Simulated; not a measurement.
# NHCl (quartet): from Hartree-Fock to the top rungs at distance Cl1–H2 along a hydrogen transfer = 1.189 Å, 6-31G, part 2 of 2

Gaussian basis; 6-31G, core rule «outside noble gas», up to 6 orbitals frozen. The steps go on from the part before.

### Step 9. CASSCF and MRCISD+Q, 5 electrons in 5 orbitals

The input, in.yaml:

```yaml
crystal:
  periodic: [false, false, false]
  atoms:
    - {symbol: Cl, position_ang: [0.000000, 0.000000, -1.274333]}
    - {symbol: H, position_ang: [0.000000, 0.000000, -0.085333]}
    - {symbol: N, position_ang: [0.000000, 0.000000, 1.359667]}
basis:
  gaussian: {orbitals: 6-31G}
magnetization: {spin_polarized: false, initial_magnetization: 3}
correlation: {method: fic_mrcisd_q, electrons: outside_noble_gas, active_space: {window: {electrons: 5, orbitals: 5}}}
```

Command:

```console
$ dft run in.yaml --threads 1 --pin off --events-out ev --progress --plain --max-ram 3968MiB --backend cpu
```

What it wrote, shortened:

```text
Functional definition: HF
  name "HF"
  cite "Fock, Z. Phys. 61, 126 (1930) doi:10.1007/BF01340294"
  parent pbe
[...]
304 factors; integrals over basis functions are off by at most 2.3e-4 eV
[...]
mean field -13996.83855669 eV, -514.3743295604 hartree, gradient 2.1e-6 eV, S^2 3.750000; 0 other end points of the search recorded, 0 dependent functions left out
reference -13996.83855669 eV, -514.3743295604 hartree; 14, 11 occupied and 10, 13 virtual orbitals, 304 factors
state -13997.26372526 eV, -514.3899542173 hartree
contracted CI cycle   1: correlation 0.00000000 eV, 0.0000000000 hartree, residual 1.17e1 eV
contracted CI cycle   2: correlation -2.05607647 eV, -0.0755594166 hartree, residual 2.13e0 eV
contracted CI cycle   3: correlation -2.13722999 eV, -0.0785417535 hartree, residual 5.22e-1 eV
contracted CI cycle   4: correlation -2.14230826 eV, -0.0787283764 hartree, residual 1.70e-1 eV
contracted CI cycle   5: correlation -2.14296023 eV, -0.0787523359 hartree, residual 7.22e-2 eV
contracted CI cycle   6: correlation -2.14306978 eV, -0.0787563618 hartree, residual 2.80e-2 eV
contracted CI cycle   7: correlation -2.14308738 eV, -0.0787570085 hartree, residual 1.20e-2 eV
contracted CI cycle   8: correlation -2.14309032 eV, -0.0787571165 hartree, residual 4.56e-3 eV
contracted CI cycle   9: correlation -2.14309070 eV, -0.0787571308 hartree, residual 1.39e-3 eV
state -13997.26372526 eV, -514.3899542173 hartree; corrected -13999.48674484 eV, -514.4716486798 hartree
Total energy: -13999.48674484 eV, -514.4716486798 hartree
```

Run time: 0.75 s. Hardware: 1 thread of AMD EPYC 7R13, shared host.

From the report: 11 determinants; active occupations 1.98, 1.00, 1.00, 1.00, 0.02.

### Step 10. CASSCF and NEVPT2, 5 electrons in 5 orbitals

in.yaml, as its differences from that of step 9:

```diff
@@ -9,2 +9,2 @@
 magnetization: {spin_polarized: false, initial_magnetization: 3}
-correlation: {method: fic_mrcisd_q, electrons: outside_noble_gas, active_space: {window: {electrons: 5, orbitals: 5}}}
+correlation: {method: sc_nevpt2, electrons: outside_noble_gas, active_space: {window: {electrons: 5, orbitals: 5}}}
```

Launched as before.

What it wrote:

```text
Functional definition: HF
  name "HF"
  cite "Fock, Z. Phys. 61, 126 (1930) doi:10.1007/BF01340294"
  parent pbe
  exchange = exact_x
  correlation = 0
304 factors; integrals over basis functions are off by at most 2.3e-4 eV
mean field evaluation 1: about -13995.2477 eV, gradient 1.5e1 eV
mean field evaluation 2: about -13995.2653 eV, gradient 1.5e1 eV
mean field evaluation 4: about -13996.7996 eV, gradient 1.6e0 eV
mean field evaluation 8: about -13996.8377 eV, gradient 2.9e-1 eV
mean field evaluation 16: about -13996.8386 eV, gradient 2.1e-6 eV
mean field -13996.83855669 eV, -514.3743295604 hartree, gradient 2.1e-6 eV, S^2 3.750000; 0 other end points of the search recorded, 0 dependent functions left out
reference -13996.83855669 eV, -514.3743295604 hartree; 14, 11 occupied and 10, 13 virtual orbitals, 304 factors
state -13997.26372526 eV, -514.3899542173 hartree
state -13997.26372526 eV, -514.3899542173 hartree; corrected -13999.02408809 eV, -514.4546463579 hartree
Total energy: -13999.02408809 eV, -514.4546463579 hartree
```

Wall time 0.27 s (1 thread of AMD EPYC 7R13, shared host).

From the report: 11 determinants; active occupations 1.98, 1.00, 1.00, 1.00, 0.02.

### Step 11. CASSCF and MRCISD+Q, 13 electrons in 9 orbitals

in.yaml, as its differences from that of step 10:

```diff
@@ -9,2 +9,2 @@
 magnetization: {spin_polarized: false, initial_magnetization: 3}
-correlation: {method: sc_nevpt2, electrons: outside_noble_gas, active_space: {window: {electrons: 5, orbitals: 5}}}
+correlation: {method: fic_mrcisd_q, electrons: outside_noble_gas, active_space: {window: {electrons: 13, orbitals: 9}, shells: [{species: Cl, l: s, shell: 3}, {species: Cl, l: p, shell: 3}, {species: H, l: s, shell: 1}, {species: "N", l: s, shell: 2}, {species: "N", l: p, shell: 2}]}}
```

Same command.

What it wrote, shortened:

```text
Functional definition: HF
  name "HF"
  cite "Fock, Z. Phys. 61, 126 (1930) doi:10.1007/BF01340294"
  parent pbe
[...]
479 factors; integrals over basis functions are off by at most 6.3e-8 eV
[...]
mean field -13996.83867294 eV, -514.3743338325 hartree, gradient 2.1e-6 eV, S^2 3.750000; 0 other end points of the search recorded, 0 dependent functions left out
reference -13996.83867294 eV, -514.3743338325 hartree; 14, 11 occupied and 10, 13 virtual orbitals, 479 factors
state -13997.37417783 eV, -514.3940132742 hartree
contracted CI cycle   1: correlation 0.00000000 eV, 0.0000000000 hartree, residual 1.16e1 eV
contracted CI cycle   2: correlation -1.97046014 eV, -0.0724130746 hartree, residual 2.12e0 eV
contracted CI cycle   3: correlation -2.04210225 eV, -0.0750458734 hartree, residual 4.17e-1 eV
contracted CI cycle   4: correlation -2.04517142 eV, -0.0751586633 hartree, residual 1.05e-1 eV
contracted CI cycle   5: correlation -2.04536049 eV, -0.0751656116 hartree, residual 2.31e-2 eV
contracted CI cycle   6: correlation -2.04536910 eV, -0.0751659279 hartree, residual 4.95e-3 eV
contracted CI cycle   7: correlation -2.04536949 eV, -0.0751659425 hartree, residual 1.08e-3 eV
state -13997.37417783 eV, -514.3940132742 hartree; corrected -13999.48816969 eV, -514.4717010423 hartree
Total energy: -13999.48816969 eV, -514.4717010423 hartree
Checks for a lower state left out: starts, orbital_swaps
```

It took 2 s on 1 thread of AMD EPYC 7R13, shared host; peak memory 0.35 GiB.

From the report: 320 determinants; active occupations 2.00, 2.00, 2.00, 2.00, 1.98, 1.00, 1.00, 1.00, 0.02.

### Step 12. CASSCF and NEVPT4(SD), 13 electrons in 9 orbitals

The input, in.yaml:

```yaml
crystal:
  periodic: [false, false, false]
  atoms:
    - {symbol: Cl, position_ang: [0.000000, 0.000000, -1.274333]}
    - {symbol: H, position_ang: [0.000000, 0.000000, -0.085333]}
    - {symbol: N, position_ang: [0.000000, 0.000000, 1.359667]}
basis:
  gaussian: {orbitals: 6-31G}
magnetization: {spin_polarized: false, initial_magnetization: 3}
correlation: {method: fic_nevpt4_sd, electrons: outside_noble_gas, active_space: {window: {electrons: 13, orbitals: 9}, shells: [{species: Cl, l: s, shell: 3}, {species: Cl, l: p, shell: 3}, {species: H, l: s, shell: 1}, {species: "N", l: s, shell: 2}, {species: "N", l: p, shell: 2}]}}
```

Same command.

What it wrote:

```text
Functional definition: HF
  name "HF"
  cite "Fock, Z. Phys. 61, 126 (1930) doi:10.1007/BF01340294"
  parent pbe
  exchange = exact_x
  correlation = 0
479 factors; integrals over basis functions are off by at most 6.3e-8 eV
mean field evaluation 1: about -13995.2476 eV, gradient 1.5e1 eV
mean field evaluation 2: about -13995.2654 eV, gradient 1.5e1 eV
mean field evaluation 4: about -13996.7998 eV, gradient 1.6e0 eV
mean field evaluation 8: about -13996.8378 eV, gradient 2.9e-1 eV
mean field evaluation 16: about -13996.8387 eV, gradient 2.1e-6 eV
mean field -13996.83867294 eV, -514.3743338325 hartree, gradient 2.1e-6 eV, S^2 3.750000; 0 other end points of the search recorded, 0 dependent functions left out
reference -13996.83867294 eV, -514.3743338325 hartree; 14, 11 occupied and 10, 13 virtual orbitals, 479 factors
state -13997.37417783 eV, -514.3940132742 hartree
state -13997.37417783 eV, -514.3940132742 hartree; corrected -13999.42739237 eV, -514.4694675169 hartree
Total energy: -13999.42739237 eV, -514.4694675169 hartree
Checks for a lower state left out: starts, orbital_swaps
```

Run time: 1.8 s. Hardware: 1 thread of AMD EPYC 7R13, shared host; peak memory 0.35 GiB.

From the report: 320 determinants; active occupations 2.00, 2.00, 2.00, 2.00, 1.98, 1.00, 1.00, 1.00, 0.02.

### Step 13. CASSCF and NEVPT2, 13 electrons in 9 orbitals

The input, in.yaml:

```yaml
crystal:
  periodic: [false, false, false]
  atoms:
    - {symbol: Cl, position_ang: [0.000000, 0.000000, -1.274333]}
    - {symbol: H, position_ang: [0.000000, 0.000000, -0.085333]}
    - {symbol: N, position_ang: [0.000000, 0.000000, 1.359667]}
basis:
  gaussian: {orbitals: 6-31G}
magnetization: {spin_polarized: false, initial_magnetization: 3}
correlation: {method: sc_nevpt2, electrons: outside_noble_gas, active_space: {window: {electrons: 13, orbitals: 9}, shells: [{species: Cl, l: s, shell: 3}, {species: Cl, l: p, shell: 3}, {species: H, l: s, shell: 1}, {species: "N", l: s, shell: 2}, {species: "N", l: p, shell: 2}]}}
```

Same command.

What it wrote:

```text
Functional definition: HF
  name "HF"
  cite "Fock, Z. Phys. 61, 126 (1930) doi:10.1007/BF01340294"
  parent pbe
  exchange = exact_x
  correlation = 0
479 factors; integrals over basis functions are off by at most 6.3e-8 eV
mean field evaluation 1: about -13995.2476 eV, gradient 1.5e1 eV
mean field evaluation 2: about -13995.2654 eV, gradient 1.5e1 eV
mean field evaluation 4: about -13996.7998 eV, gradient 1.6e0 eV
mean field evaluation 8: about -13996.8378 eV, gradient 2.9e-1 eV
mean field evaluation 16: about -13996.8387 eV, gradient 2.1e-6 eV
mean field -13996.83867294 eV, -514.3743338325 hartree, gradient 2.1e-6 eV, S^2 3.750000; 0 other end points of the search recorded, 0 dependent functions left out
reference -13996.83867294 eV, -514.3743338325 hartree; 14, 11 occupied and 10, 13 virtual orbitals, 479 factors
state -13997.37417783 eV, -514.3940132742 hartree
state -13997.37417783 eV, -514.3940132742 hartree; corrected -13998.92367671 eV, -514.4509563079 hartree
Total energy: -13998.92367671 eV, -514.4509563079 hartree
Checks for a lower state left out: starts, orbital_swaps
```

Wall time 0.69 s (1 thread of AMD EPYC 7R13, shared host).

From the report: 320 determinants; active occupations 2.00, 2.00, 2.00, 2.00, 1.98, 1.00, 1.00, 1.00, 0.02.

### Step 14. How many determinants matter

Natural occupations of the CASSCF valence state about the gap (report; correlated orbitals 4 to 9): 1.998, 1.982, 1.002, 1.000, 1.000, 0.020. The count of effectively unpaired electrons, Σ n²(2 − n)², is 3.00; a single determinant of this spin has 3.

### Step 15. The ladder

The yardstick is UCCSDT(Q), where the cluster series has nearly closed. Rows without a time come out of other runs: HF, MP2 and CCSD of CCSD(T), CCSDT of CCSDT(Q), CASSCF and MRCISD of the multireference runs. The times of RCCSD(T), UCCSD(T) include forces.

Differences are taken before rounding.

```tsv
method	energy from the lowest RHF (meV)	from UCCSDT(Q) (meV)	time
RHF	0.0	+2678.3	
UHF	-118.7	+2559.6	
RMP2	-2150.3	+528.0	
UMP2	-2186.3	+492.0	
CISD	-2554.9	+123.5	1.5 s
RCCSD	-2642.8	+35.5	
UCCSD	-2645.1	+33.3	
RCCSD(T)	-2669.8	+8.5	0.6 s
UCCSD(T)	-2671.5	+6.8	0.57 s
BCCD(T)	-2669.0	+9.3	0.48 s
RCCSDT	-2676.0	+2.3	
UCCSDT	-2677.8	+0.6	
RCCSDT(Q)	-2676.4	+1.9	4.1 s
UCCSDT(Q)	-2678.3	0	3.5 s
CASSCF pair	-425.2	+2253.2	
NEVPT2 pair	-2185.5	+492.8	0.27 s
MRCISD pair	-2568.3	+110.1	
MRCISD+Q pair	-2648.2	+30.1	0.75 s
CASSCF valence	-535.6	+2142.7	
NEVPT2 valence	-2085.1	+593.2	0.69 s
NEVPT4(SD) valence	-2588.8	+89.5	1.8 s
MRCISD valence	-2581.0	+97.3	
MRCISD+Q valence	-2649.6	+28.7	2 s
```

Among the levels timed on like hardware and quicker than the yardstick, those that no quicker one beats, quickest first: NEVPT2 pair (0.27 s, +492.8 meV); BCCD(T) (0.48 s, +9.3 meV); UCCSD(T) (0.57 s, +6.8 meV). Runs this short are mostly start-up, so their order is noise.

### Step 16. Outcome

What follows sums up all 2 parts.

| quantity | value |
| --- | --- |
| UCCSDT(Q) below the RHF energy | -2.6783 eV |
| RMP2 from UCCSDT(Q) | +528.0 meV |
| UMP2 from UCCSDT(Q) | +492.0 meV |
| RCCSD from UCCSDT(Q) | +35.5 meV |
| RCCSD(T) from UCCSDT(Q) | +8.5 meV |
| UCCSD(T) from UCCSDT(Q) | +6.8 meV |
| RCCSDT(Q) from UCCSDT(Q) | +1.9 meV |
| NEVPT2 pair from UCCSDT(Q) | +492.8 meV |
| MRCISD+Q pair from UCCSDT(Q) | +30.1 meV |
| NEVPT2 valence from UCCSDT(Q) | +593.2 meV |
| levels within 1 kcal/mol (43 meV) | RCCSD, UCCSD, RCCSD(T), UCCSD(T), BCCD(T), RCCSDT, UCCSDT, RCCSDT(Q), MRCISD+Q pair, MRCISD+Q valence |
| T1 diagnostic | 0.017 |
| effectively unpaired electrons | 3.00 |

**Reading.** RCCSD(T) lands +8.5 meV from the yardstick (0.3 % of the correlation energy). One determinant dominates. Of the multireference levels listed MRCISD+Q valence comes nearest in total energy (+28.7 meV), which doesn't show that its space is the better one. These misses are within one basis, not against nature; the frozen cores of restricted and unrestricted runs differ, which can shift their rows.
